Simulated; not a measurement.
**CH7NSi: single points with varied inputs**

How do the results and run time of CH7NSi respond when the settings are drawn wide?

Program: an electronic-structure code, Gaussian basis. Level of theory: the settings change from run to run. These are calculated values, not measurements.

## (1) The molecule

An earlier PBE0-D4 in a triple-zeta def2 set relaxation fixed the geometry.

SMILES `C[SiH2]N`, 10 atoms, charge 0, spin multiplicity 1.

Atoms are counted from 1 here; the program's logs count them from 0.

Bond lengths: C1–Si2 1.871 Å, C1–H4 1.094 Å, C1–H5 1.093 Å, C1–H6 1.093 Å, Si2–N3 1.720 Å, Si2–H7 1.489 Å, Si2–H8 1.489 Å, N3–H9 1.007 Å, N3–H10 1.007 Å. Angles: Si2–C1–H4 110.5°, Si2–C1–H5 111.2°, Si2–C1–H6 111.2°, H4–C1–H5 107.9°, H4–C1–H6 107.9°, H5–C1–H6 108.0°, C1–Si2–N3 116.4°, C1–Si2–H7 108.4°, C1–Si2–H8 108.4°, N3–Si2–H7 106.9°, N3–Si2–H8 106.9°, H7–Si2–H8 109.8°, Si2–N3–H9 120.7°, Si2–N3–H10 120.7°, H9–N3–H10 111.1°.

Geometry (Å):

```
C    -1.1640    0.5237   -0.5505
Si    0.2013   -0.6652   -0.0767
N     1.4781   -0.0209    0.8797
H    -1.9218    0.0163   -1.1550
H    -0.7732    1.3610   -1.1345
H    -1.6579    0.9309    0.3357
H     0.8185   -1.1924   -1.3249
H    -0.3992   -1.7842    0.7005
H     2.1652    0.5930    0.4744
H     1.3362    0.1867    1.8544
```

## (2) rPW86-PBE/aug-cc-pVTZ

This run has charge -1, multiplicity 2.

Input file in.yaml:

```yaml
crystal:
  periodic: [false, false, false]
  atoms:
    - {symbol: C, position_ang: [-1.164036, 0.523693, -0.550479]}
    - {symbol: Si, position_ang: [0.201262, -0.665157, -0.076718]}
    - {symbol: N, position_ang: [1.478051, -0.020913, 0.879671]}
    - {symbol: H, position_ang: [-1.921775, 0.016263, -1.154969]}
    - {symbol: H, position_ang: [-0.773154, 1.361008, -1.134476]}
    - {symbol: H, position_ang: [-1.657858, 0.930922, 0.335654]}
    - {symbol: H, position_ang: [0.818482, -1.192399, -1.324873]}
    - {symbol: H, position_ang: [-0.399190, -1.784167, 0.700508]}
    - {symbol: H, position_ang: [2.165163, 0.592997, 0.474429]}
    - {symbol: H, position_ang: [1.336154, 0.186654, 1.854353]}
basis:
  gaussian: {orbitals: aug-cc-pVTZ}
total_charge: -1
magnetization: {spin_polarized: true, initial_magnetization: 1}
hamiltonian: {xc: {name: rPW86-PBE}}
output: {forces: true}
```

Started as:

```
dft run in.yaml --threads 2 --pin off --events-out ev --progress --plain --max-ram 32768MiB --backend cpu
```

Log:

```text
Functional definition: rPW86-PBE
  name "rPW86-PBE"
  cite "Murray, Lee & Langreth, J. Chem. Theory Comput. 5, 2754 (2009) doi:10.1021/ct900365q"
  cite "Perdew, Burke & Ernzerhof, Phys. Rev. Lett. 77, 3865 (1996) doi:10.1103/PhysRevLett.77.3865"
  parent pbe
  exchange = rpw86_x
  correlation = pbe_c
1184 factors; their error is unknown
mean field evaluation 1: about -10524.3953 eV, gradient 5.0e1 eV
mean field evaluation 2: about -10474.3528 eV, gradient 9.5e1 eV
mean field evaluation 4: about -10534.5225 eV, gradient 9.0e0 eV
mean field evaluation 8: about -10534.9618 eV, gradient 1.8e-1 eV
mean field evaluation 16: about -10534.9298 eV, gradient 2.6e-3 eV
mean field evaluation 32: about -10534.6180 eV, gradient 2.1e0 eV
mean field evaluation 64: about -10534.7464 eV, gradient 3.2e0 eV
a density is far from that of the atoms, so the factors are made again for it
1725 factors; integrals over basis functions are off by at most 9.7e-4 eV
mean field -10534.92973461 eV, -387.1515269152 hartree, gradient 3.5e-6 eV, S^2 0.750175; 0 other end points of the search recorded, 0 dependent functions left out
the calculation of the forces begins
reference -10534.92982831 eV, -387.1515303586 hartree; 18, 17 occupied and 285, 286 virtual orbitals, 1725 factors
Total energy: -10534.92982831 eV, -387.1515303586 hartree
Atom 0 at    -1.164036     0.523693    -0.550479 Å, force    -0.205651     0.118299    -0.089205 eV/Å
Atom 1 at     0.201262    -0.665157    -0.076718 Å, force    -0.063446    -0.035595    -0.048715 eV/Å
Atom 2 at     1.478051    -0.020913     0.879671 Å, force     0.283867    -0.281725     0.087628 eV/Å
Atom 3 at    -1.921775     0.016263    -1.154969 Å, force    -0.184128    -0.075918    -0.132991 eV/Å
Atom 4 at    -0.773154     1.361008    -1.134476 Å, force     0.032256     0.096379    -0.041561 eV/Å
Atom 5 at    -1.657858     0.930922     0.335654 Å, force    -0.041913     0.060404     0.081735 eV/Å
Atom 6 at     0.818482    -1.192399    -1.324873 Å, force     0.020857    -0.132576    -0.136544 eV/Å
Atom 7 at    -0.399190    -1.784167     0.700508 Å, force    -0.070760    -0.177129     0.015875 eV/Å
Atom 8 at     2.165163     0.592997     0.474429 Å, force     0.267912     0.288990    -0.123920 eV/Å
Atom 9 at     1.336154     0.186654     1.854353 Å, force    -0.038994     0.138870     0.387697 eV/Å
Dipole moment:    -0.492246    -0.971162    -0.580183 e Å
```

It took 1.7 min on 2 threads, shared host; peak memory 1.6 GiB.

Largest force 0.414 eV/Å, ⟨S²⟩ 0.750.

## (3) RPA/aug-cc-pVTZ

This run has charge +1, multiplicity 2.

Changes to in.yaml since step 2:

```diff
@@ -15,5 +15,5 @@
   gaussian: {orbitals: aug-cc-pVTZ}
-total_charge: -1
+total_charge: 1
 magnetization: {spin_polarized: true, initial_magnetization: 1}
-hamiltonian: {xc: {name: rPW86-PBE}}
-output: {forces: true}
+hamiltonian: {xc: {name: PBE0}}
+correlation: {method: rpa}
```

The command is unchanged.

Log:

```text
Functional definition: PBE0
  name "PBE0"
  cite "Adamo & Barone, J. Chem. Phys. 110, 6158 (1999) doi:10.1063/1.478522"
  cite "Perdew, Burke & Ernzerhof, Phys. Rev. Lett. 77, 3865 (1996) doi:10.1103/PhysRevLett.77.3865"
  parent pbe
  parameter a = 0.25
  parameter kappa = 0.804
  parameter beta = 0.06672455060314922
  exchange = (1 - a)*pbe_x(kappa = kappa, mu = beta*pi^2/3) + a*exact_x
  correlation = pbe_c(beta = beta)
1678 factors; integrals over basis functions are off by at most 9.7e-4 eV
mean field evaluation 1: about -10482.2719 eV, gradient 7.2e1 eV
mean field evaluation 2: about -10482.2963 eV, gradient 7.2e1 eV
mean field evaluation 4: about -10499.7551 eV, gradient 2.5e1 eV
mean field evaluation 8: about -10505.1994 eV, gradient 9.3e-1 eV
mean field evaluation 16: about -10505.2075 eV, gradient 8.4e-4 eV
mean field evaluation 32: about -10485.2317 eV, gradient 6.3e1 eV
mean field evaluation 64: about -10505.1393 eV, gradient 1.8e0 eV
mean field -10505.20754280 eV, -386.0592565124 hartree, gradient 5.3e-6 eV, S^2 0.760093; 2 other end points of the search recorded, 0 dependent functions left out
7 core orbitals not correlated: weight in the atoms' cores, before any rotation towards them, 1.000 or more for the frozen orbitals, at most 0.000 for the correlated occupied ones
reference -10478.24391300 eV, -385.0683613939 hartree; 10, 9 occupied and 286, 287 virtual orbitals, 1678 factors
Total energy: -10500.58629132 eV, -385.8894286529 hartree
```

Wall time 45 s (2 threads, shared host); peak memory 1.6 GiB.

⟨S²⟩ 0.760.

## (4) BHLYP/def2-mTZVP

Options: charge -1, multiplicity 2, the search for lower states set to full.

Changes to in.yaml since step 3:

```diff
@@ -14,6 +14,6 @@
 basis:
-  gaussian: {orbitals: aug-cc-pVTZ}
-total_charge: 1
+  gaussian: {orbitals: def2-mTZVP}
+total_charge: -1
 magnetization: {spin_polarized: true, initial_magnetization: 1}
-hamiltonian: {xc: {name: PBE0}}
-correlation: {method: rpa}
+hamiltonian: {xc: {name: BHLYP}}
+scf: {lower_state_search: full}
```

Same command.

Log:

```text
Functional definition: BHLYP
  name "BHLYP"
  cite "Becke, J. Chem. Phys. 98, 1372 (1993) doi:10.1063/1.464304"
  cite "Becke, Phys. Rev. A 38, 3098 (1988) doi:10.1103/PhysRevA.38.3098"
  cite "Lee, Yang & Parr, Phys. Rev. B 37, 785 (1988) doi:10.1103/PhysRevB.37.785"
  parameter a = 0.5
  exchange = (1 - a)*b88_x + a*exact_x
  correlation = lyp_c
766 factors; integrals over basis functions are off by at most 1.1e-3 eV
mean field evaluation 1: about -10513.1851 eV, gradient 2.8e1 eV
mean field evaluation 2: about -10513.1809 eV, gradient 2.8e1 eV
mean field evaluation 4: about -10516.3484 eV, gradient 3.1e0 eV
mean field evaluation 8: about -10516.3996 eV, gradient 8.1e-2 eV
mean field evaluation 16: about -10516.4002 eV, gradient 1.9e-3 eV
mean field evaluation 32: about -10454.9296 eV, gradient 9.0e1 eV
mean field evaluation 64: about -10516.4002 eV, gradient 1.9e-4 eV
mean field evaluation 96: about -10512.7955 eV, gradient 2.9e1 eV
mean field evaluation 128: about -10516.3885 eV, gradient 3.7e-1 eV
mean field evaluation 160: about -10516.4002 eV, gradient 1.8e-2 eV
mean field evaluation 192: about -10516.4002 eV, gradient 3.9e-4 eV
mean field evaluation 224: about -10516.4002 eV, gradient 1.6e-5 eV
mean field -10516.40021836 eV, -386.4705797528 hartree, gradient 2.9e-5 eV, S^2 0.751286; 10 other end points of the search recorded, 0 dependent functions left out
reference -10516.40040603 eV, -386.4705866494 hartree; 18, 17 occupied and 63, 64 virtual orbitals, 766 factors
Total energy: -10516.40040603 eV, -386.4705866494 hartree
```

It took 14 s on 2 threads, shared host.

⟨S²⟩ 0.751.

## (5) B97M-V/aug-cc-pVDZ

Set apart from the defaults: charge +1, multiplicity 2, restricted open-shell orbitals.

Changes to in.yaml since step 4:

```diff
@@ -14,6 +14,6 @@
 basis:
-  gaussian: {orbitals: def2-mTZVP}
-total_charge: -1
-magnetization: {spin_polarized: true, initial_magnetization: 1}
-hamiltonian: {xc: {name: BHLYP}}
-scf: {lower_state_search: full}
+  gaussian: {orbitals: aug-cc-pVDZ}
+total_charge: 1
+magnetization: {spin_polarized: false, initial_magnetization: 1}
+hamiltonian: {xc: {name: B97M-V}}
+output: {forces: true}
```

Same command.

Log:

```text
Functional definition: B97M-V
  name "B97M-V"
  cite "Mardirossian & Head-Gordon, J. Chem. Phys. 142, 074111 (2015) doi:10.1063/1.4907719"
  cite "Becke, J. Chem. Phys. 107, 8554 (1997) doi:10.1063/1.475007"
  cite "Vydrov & Van Voorhis, J. Chem. Phys. 133, 244103 (2010) doi:10.1063/1.3521275"
  # Of w^i u^j: cxij and so on, Table III.
  parameter cx00 = 1.000
  parameter cx01 = 1.308
  parameter cx02 = 1.901
  parameter cx10 = 0.416
  parameter cx11 = 3.070
  parameter css00 = 1.000
  parameter css02 = -1.855
  parameter css10 = -5.668
  parameter css32 = -20.497
  parameter css42 = -20.364
  parameter cos00 = 1.000
  parameter cos01 = 1.573
  parameter cos03 = -6.298
  parameter cos10 = 2.535
  parameter cos32 = -6.427
  parameter b = 6.0
  parameter c = 0.01
  gx(w, u) = cx00 + cx01*u + cx02*u^2 + (cx10 + cx11*u)*w
  gss(w, u) = css00 + css02*u^2 + css10*w + (css32*w^3 + css42*w^4)*u^2
  gos(w, u) = cos00 + cos01*u + cos03*u^3 + cos10*w + cos32*w^3*u^2
  exchange = spin_sum(e_x_unif_s*gx(b97_w, b97_u_x))
  correlation = spin_sum(e_c_pw_mod_same_spin*gss(b97_w, b97_u_same))
      + integral(e_c_pw_mod_opposite_spin*gos(b97_w_opposite, b97_u_opposite)) + vv10(b, c)
1257 factors; their error is unknown
mean field evaluation 1: about -10483.2050 eV, gradient 1.0e2 eV
mean field evaluation 2: about -10419.6453 eV, gradient 1.6e2 eV
mean field evaluation 4: about -10502.7903 eV, gradient 4.2e1 eV
mean field evaluation 8: about -10508.1701 eV, gradient 2.5e-1 eV
mean field evaluation 16: about -10508.1266 eV, gradient 5.2e-3 eV
mean field evaluation 32: about -10507.3168 eV, gradient 6.0e0 eV
mean field evaluation 64: about -10502.4450 eV, gradient 1.1e1 eV
mean field -10508.12660570 eV, -386.1665300955 hartree, gradient 2.8e-5 eV, S^2 0.750000; 3 other end points of the search recorded, 0 dependent functions left out
the calculation of the forces begins
reference -10508.12668850 eV, -386.1665331384 hartree; 17, 16 occupied and 119, 120 virtual orbitals, 1257 factors
Total energy: -10508.12668850 eV, -386.1665331384 hartree
Atom 0 at    -1.164036     0.523693    -0.550479 Å, force    -0.726068     1.550739     0.014525 eV/Å
Atom 1 at     0.201262    -0.665157    -0.076718 Å, force    -1.152869    -2.402203    -1.389957 eV/Å
Atom 2 at     1.478051    -0.020913     0.879671 Å, force     0.023226     1.273655     0.386506 eV/Å
Atom 3 at    -1.921775     0.016263    -1.154969 Å, force     0.303034    -0.536796     0.025235 eV/Å
Atom 4 at    -0.773154     1.361008    -1.134476 Å, force     0.202331    -0.063363    -0.004249 eV/Å
Atom 5 at    -1.657858     0.930922     0.335654 Å, force     0.113768    -0.107282     0.144947 eV/Å
Atom 6 at     0.818482    -1.192399    -1.324873 Å, force     0.219999     0.235908    -0.008970 eV/Å
Atom 7 at    -0.399190    -1.784167     0.700508 Å, force     0.046298     0.151692     0.279227 eV/Å
Atom 8 at     2.165163     0.592997     0.474429 Å, force     0.709637     0.058740    -0.097310 eV/Å
Atom 9 at     1.336154     0.186654     1.854353 Å, force     0.260644    -0.161088     0.650046 eV/Å
Dipole moment:     0.308380     0.364851     0.292025 e Å
```

Wall time 21 s (2 threads, shared host); peak memory 0.45 GiB.

Largest force 3.005 eV/Å.

## (6) LC-wPBE/aug-pcseg-2

This run has charge -1, multiplicity 2.

Changes to in.yaml since step 5:

```diff
@@ -14,6 +14,5 @@
 basis:
-  gaussian: {orbitals: aug-cc-pVDZ}
-total_charge: 1
-magnetization: {spin_polarized: false, initial_magnetization: 1}
-hamiltonian: {xc: {name: B97M-V}}
-output: {forces: true}
+  gaussian: {orbitals: aug-pcseg-2}
+total_charge: -1
+magnetization: {spin_polarized: true, initial_magnetization: 1}
+hamiltonian: {xc: {name: LC-wPBE}}
```

Same command.

Log:

```text
Functional definition: LC-wPBE
  name "LC-wPBE"
  cite "Vydrov & Scuseria, J. Chem. Phys. 125, 234109 (2006) doi:10.1063/1.2409292"
  cite "Heyd & Scuseria, J. Chem. Phys. 120, 7274 (2004) doi:10.1063/1.1668634"
  cite "Ernzerhof & Perdew, J. Chem. Phys. 109, 3313 (1998) doi:10.1063/1.476928"
  cite "Perdew, Burke & Ernzerhof, Phys. Rev. Lett. 77, 3865 (1996) doi:10.1103/PhysRevLett.77.3865"
  parent pbe
  parameter omega = 0.4/bohr
  exchange = pbe_x_sr(omega) + exact_x_lr(omega)
  correlation = pbe_c
1153 factors; their error is unknown
710 factors; integrals over basis functions are off by at most 3.5e-5 eV
mean field evaluation 1: about -10513.9463 eV, gradient 2.5e1 eV
mean field evaluation 2: about -10515.4329 eV, gradient 2.0e1 eV
mean field evaluation 4: about -10517.0930 eV, gradient 1.4e0 eV
mean field evaluation 8: about -10517.1635 eV, gradient 6.3e-2 eV
mean field evaluation 16: about -10517.1294 eV, gradient 1.2e-2 eV
mean field evaluation 32: about -10517.1295 eV, gradient 1.1e-4 eV
mean field evaluation 64: about -10517.0948 eV, gradient 5.6e-1 eV
a density is far from that of the atoms, so the factors are made again for it
1847 factors; integrals over basis functions are off by at most 8.3e-4 eV
730 factors; integrals over basis functions are off by at most 3.4e-5 eV
mean field -10517.12942137 eV, -386.4973774690 hartree, gradient 6.9e-6 eV, S^2 0.750059; 0 other end points of the search recorded, 0 dependent functions left out
reference -10517.12942137 eV, -386.4973774691 hartree; 18, 17 occupied and 285, 286 virtual orbitals, 1847 factors
Total energy: -10517.12942137 eV, -386.4973774691 hartree
```

Wall time 69 s (2 threads, shared host); peak memory 1.7 GiB.

⟨S²⟩ 0.750.

## (7) r2SCAN50/def2-SVP

Set apart from the defaults: multiplicity 3, D4 dispersion.

Changes to in.yaml since step 6:

```diff
@@ -14,5 +14,5 @@
 basis:
-  gaussian: {orbitals: aug-pcseg-2}
-total_charge: -1
-magnetization: {spin_polarized: true, initial_magnetization: 1}
-hamiltonian: {xc: {name: LC-wPBE}}
+  gaussian: {orbitals: def2-SVP}
+magnetization: {spin_polarized: true, initial_magnetization: 2}
+hamiltonian: {xc: {name: r2SCAN50}, dispersion: d4}
+output: {forces: true}
```

Launched as before.

Log:

```text
Functional definition: r2SCAN50
  name "r2SCAN50"
  cite "Bursch, Neugebauer, Ehlert & Grimme, J. Chem. Phys. 156, 134105 (2022) doi:10.1063/5.0086040"
  cite "Furness, Kaplan, Ning, Perdew & Sun, J. Phys. Chem. Lett. 11, 8208 (2020) doi:10.1021/acs.jpclett.0c02405"
  cite "Furness, Kaplan, Ning, Perdew & Sun, J. Phys. Chem. Lett. 11, 9248 (2020) doi:10.1021/acs.jpclett.0c03077"
  parent r2scan
  parameter a = 0.5
  parameter k0 = 0.174
  parameter k1 = 0.065
  parameter a1 = 4.9479
  exchange = (1 - a)*r2scan_x(k0 = k0, k1 = k1, a1 = a1) + a*exact_x
  correlation = r2scan_c
822 factors; integrals over basis functions are off by at most 1.0e-3 eV
mean field evaluation 1: about -10502.5752 eV, gradient 2.4e1 eV
mean field evaluation 2: about -10503.8868 eV, gradient 2.0e1 eV
mean field evaluation 4: about -10505.8414 eV, gradient 2.0e0 eV
mean field evaluation 8: about -10505.9261 eV, gradient 1.4e-1 eV
mean field evaluation 16: about -10505.9272 eV, gradient 1.2e-3 eV
mean field -10505.92718836 eV, -386.0857029988 hartree, gradient 6.4e-5 eV, S^2 2.007496; 0 other end points of the search recorded, 0 dependent functions left out
the calculation of the forces begins
reference -10505.92719506 eV, -386.0857032451 hartree; 18, 16 occupied and 63, 65 virtual orbitals, 822 factors
Total energy: -10505.97542155 eV, -386.0874755360 hartree
Atom 0 at    -1.164036     0.523693    -0.550479 Å, force    -0.042769     0.616516     0.154348 eV/Å
Atom 1 at     0.201262    -0.665157    -0.076718 Å, force    -2.728350    -2.260605    -2.306713 eV/Å
Atom 2 at     1.478051    -0.020913     0.879671 Å, force     0.439934     0.435913     0.389482 eV/Å
Atom 3 at    -1.921775     0.016263    -1.154969 Å, force     0.091354    -0.166734     0.006614 eV/Å
Atom 4 at    -0.773154     1.361008    -1.134476 Å, force    -0.025847    -0.066894     0.087497 eV/Å
Atom 5 at    -1.657858     0.930922     0.335654 Å, force     0.075800    -0.017285    -0.081465 eV/Å
Atom 6 at     0.818482    -1.192399    -1.324873 Å, force     0.085040     0.083849     0.276247 eV/Å
Atom 7 at    -0.399190    -1.784167     0.700508 Å, force     0.251645     0.165589    -0.000153 eV/Å
Atom 8 at     2.165163     0.592997     0.474429 Å, force     2.125253     1.191652    -1.261491 eV/Å
Atom 9 at     1.336154     0.186654     1.854353 Å, force    -0.272059     0.017999     2.735635 eV/Å
Dipole moment:    -0.094513     0.053730    -0.041312 e Å
```

Wall time 4.1 s (2 threads, shared host).

Largest force 4.228 eV/Å, dipole 0.56 D, ⟨S²⟩ 2.007.

## (8) BLYP/def2-mTZVP

Changes to in.yaml since step 7:

```diff
@@ -14,5 +14,4 @@
 basis:
-  gaussian: {orbitals: def2-SVP}
-magnetization: {spin_polarized: true, initial_magnetization: 2}
-hamiltonian: {xc: {name: r2SCAN50}, dispersion: d4}
+  gaussian: {orbitals: def2-mTZVP}
+hamiltonian: {xc: {name: BLYP}}
 output: {forces: true}
```

Same command.

Log:

```text
Functional definition: BLYP
  name "BLYP"
  cite "Becke, Phys. Rev. A 38, 3098 (1988) doi:10.1103/PhysRevA.38.3098"
  cite "Lee, Yang & Parr, Phys. Rev. B 37, 785 (1988) doi:10.1103/PhysRevB.37.785"
  parameter beta = 0.0042
  parameter a = 0.04918
  parameter b = 0.132
  parameter c = 0.2533
  parameter d = 0.349
  exchange = b88_x(beta = beta)
  correlation = lyp_c(a = a, b = b, c = c, d = d)
844 factors; their error is unknown
mean field evaluation 1: about -10501.0318 eV, gradient 9.5e1 eV
mean field evaluation 2: about -10455.0176 eV, gradient 1.5e2 eV
mean field evaluation 4: about -10518.1369 eV, gradient 1.9e1 eV
mean field evaluation 8: about -10518.9210 eV, gradient 1.5e-1 eV
mean field evaluation 16: about -10518.8836 eV, gradient 4.4e-5 eV
mean field -10518.88362277 eV, -386.5618431813 hartree, gradient 4.4e-5 eV, S^2 0.000000; 0 other end points of the search recorded, 0 dependent functions left out
the calculation of the forces begins
reference -10518.88397464 eV, -386.5618561124 hartree; 17, 17 occupied and 64, 64 virtual orbitals, 844 factors
Total energy: -10518.88397464 eV, -386.5618561124 hartree
Atom 0 at    -1.164036     0.523693    -0.550479 Å, force    -0.119439     0.070160    -0.051337 eV/Å
Atom 1 at     0.201262    -0.665157    -0.076718 Å, force    -0.172770    -0.459765    -0.238442 eV/Å
Atom 2 at     1.478051    -0.020913     0.879671 Å, force     0.225579    -0.158796     0.089103 eV/Å
Atom 3 at    -1.921775     0.016263    -1.154969 Å, force    -0.187306    -0.037982    -0.123811 eV/Å
Atom 4 at    -0.773154     1.361008    -1.134476 Å, force     0.017242     0.178056    -0.114427 eV/Å
Atom 5 at    -1.657858     0.930922     0.335654 Å, force    -0.129743     0.106553     0.129955 eV/Å
Atom 6 at     0.818482    -1.192399    -1.324873 Å, force     0.045192    -0.044248    -0.086194 eV/Å
Atom 7 at    -0.399190    -1.784167     0.700508 Å, force    -0.038189    -0.084848     0.052550 eV/Å
Atom 8 at     2.165163     0.592997     0.474429 Å, force     0.377495     0.312293    -0.158061 eV/Å
Atom 9 at     1.336154     0.186654     1.854353 Å, force    -0.018061     0.118577     0.500666 eV/Å
Dipole moment:     0.012813     0.309638     0.098596 e Å
```

Run time: 1.2 s. Hardware: 2 threads, shared host.

Largest force 0.546 eV/Å, dipole 1.56 D.

[end of part 1 of 2]
